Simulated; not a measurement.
# N2 (triplet): inputs that go wrong at distance N1–N2 = 1.988 Å

2 inputs are run for N2 (triplet) as typed; the log has to tell whether the result can be used and what must change.

Computed with an electronic-structure code, Gaussian basis. Level: the settings change from run to run.

36 further runs of the same task are left out: 4 for a known fault of the program, 23 that didn't finish, 9 set aside as unsound or not needed. Runs told in other sessions of the task aren't counted.

### Step 1. The system

The geometry derives from a PBE0/def2-TZVP stationary point (not a proven minimum). One bond is set to the value named and the two fragments are kept rigid.

2 atoms, charge 0, spin multiplicity 3.

Atoms are counted from 1 here; the program's logs count them from 0.

No contacts short enough for the rule that draws bonds.

Coordinates:

```
N     0.0000    0.0000    0.0000
N     0.0000    0.0000    1.9880
```

### Step 2. Input 1

File in.yaml:

```yaml
crystal:
  periodic: [false, false, false]
  atoms:
    - {symbol: N, position_ang: [0.000000, 0.000000, 0.000000]}
    - {symbol: N, position_ang: [0.000000, 0.000000, 1.988000]}
basis:
  gaussian: {orbitals: 6-31G}
magnetization: {spin_polarized: false, initial_magnetization: 2}
correlation: {method: fic_mrcisd_q, electrons: all, active_space: {window: {electrons: 40, orbitals: 30}}}
accuracy: high
```

Run with:

```bash
dft run in.yaml --threads 1 --pin off --events-out ev --progress --plain --max-ram 2393MiB
```

The log of the run:

```text
Functional definition: HF
  name "HF"
  cite "Fock, Z. Phys. 61, 126 (1930) doi:10.1007/BF01340294"
  parent pbe
  exchange = exact_x
  correlation = 0
421 factors; integrals over basis functions are off by at most 2.3e-9 eV
mean field evaluation 1: about -2950.0350 eV, gradient 7.4e0 eV
mean field evaluation 2: about -2950.0358 eV, gradient 7.4e0 eV
mean field evaluation 4: about -2950.3181 eV, gradient 6.0e-1 eV
mean field evaluation 8: about -2950.3196 eV, gradient 1.9e-3 eV
mean field evaluation 16: about -2951.9366 eV, gradient 5.4e0 eV
mean field evaluation 32: about -2950.3196 eV, gradient 6.0e-4 eV
mean field evaluation 64: about -2950.2886 eV, gradient 1.1e1 eV
mean field evaluation 96: about -2951.1061 eV, gradient 8.9e-2 eV
mean field evaluation 128: about -2951.3634 eV, gradient 1.7e0 eV
mean field evaluation 160: about -2953.2223 eV, gradient 4.1e0 eV
mean field evaluation 192: about -2951.0411 eV, gradient 1.1e0 eV
mean field evaluation 224: about -2951.4913 eV, gradient 3.5e-1 eV
mean field evaluation 256: about -2953.5674 eV, gradient 6.9e-8 eV
mean field -2953.56739481 eV, -108.5415997592 hartree, gradient 6.9e-8 eV, S^2 2.000000; 15 other end points of the search recorded, 0 dependent functions left out
reference -2951.49104180 eV, -108.4652951936 hartree; 8, 6 occupied and 10, 12 virtual orbitals, 421 factors
Error: 40 electrons in 30 orbitals form no window around the highest filled level of the reference
```

Wall time 0.48 s (1 thread of Arm Neoverse V1, shared host).

Diagnosis: The run stopped with an error. The active window can't be built from these electrons and orbitals. To mend it, choose counts that fit the spin, the electrons and the basis.

### Step 3. Input 2

File in.yaml:

```yaml
crystal:
  periodic: [false, false, false]
  atoms:
    - {symbol: N, position_ang: [0.300000, 0.300000, 1.988000]}
    - {symbol: N, position_ang: [0.000000, 0.000000, 1.988000]}
basis:
  gaussian: {orbitals: def2-SVP}
magnetization: {spin_polarized: true, initial_magnetization: 2}
hamiltonian: {xc: {name: PBE0}}
correlation: {method: ccsdt, electrons: outside_noble_gas}
output: {forces: true}
```

Launched as before.

The log of the run, shortened:

```text
Functional definition: PBE0
  name "PBE0"
  cite "Adamo & Barone, J. Chem. Phys. 110, 6158 (1999) doi:10.1063/1.478522"
  cite "Perdew, Burke & Ernzerhof, Phys. Rev. Lett. 77, 3865 (1996) doi:10.1103/PhysRevLett.77.3865"
  parent pbe
[...]
475 factors; integrals over basis functions are off by at most 1.0e-7 eV
[...]
a density is far from that of the atoms, so the factors are made again for it
527 factors; integrals over basis functions are off by at most 1.1e-7 eV
[...]
mean field -2697.27386007 eV, -99.1229860798 hartree, gradient 3.1e-7 eV, S^2 2.001213; 12 other end points of the search recorded, 0 dependent functions left out
2 core orbitals not correlated: weight in the atoms' cores, before any rotation towards them, 0.998 or more for the frozen orbitals, at most 0.001 for the correlated occupied ones
reference -2685.59776895 eV, -98.6938976455 hartree; 6, 4 occupied and 20, 22 virtual orbitals, 527 factors
second order -4.52413963 eV of doubles, -0.06786053 eV of singles
cycle   1  -4.94441321 eV  change   -3.5e-1 eV  update   4.1e-2
[...]
cycle  13  -5.19343934 eV  change    1.7e-7 eV  update   1.0e-7
[...]
Total energy: -2690.79120829 eV, -98.8847530209 hartree
Atom 0 at     0.300000     0.300000     1.988000 Å, force  1170.105306  1170.105306    -0.000000 eV/Å
Atom 1 at     0.000000     0.000000     1.988000 Å, force -1170.105306 -1170.105306     0.000000 eV/Å
Dipole moment:    -0.000000    -0.000000    -0.000000 e Å
```

Wall time 21 s (1 thread of Arm Neoverse V1, shared host); peak memory 0.32 GiB.

**Diagnosis.** The run converged, which proves nothing about the input. One atom lies on top of another. The shortest distance is 0.42 Å, against 1.99 Å in the geometry of step 1. Its energy belongs to another geometry. Cure: restore its position.

### Step 4. Summary

```tsv
input	level	ended	cause	time
1	MRCISD+Q(40,30)/6-31G	stopped by an error	the active window can't be built from these electrons and orbitals	0.48 s
2	CCSDT/def2-SVP	converged	one atom lies on top of another	21 s
```

1 stopped by an error, 1 converged. The input that converges on a wrong geometry or spin is the dangerous one: no error points at it, so geometry and ⟨S²⟩ have to be checked.

Huber and Herzberg's tables give the ground state of this molecule as 1Σg+; the runs here treat another spin state.
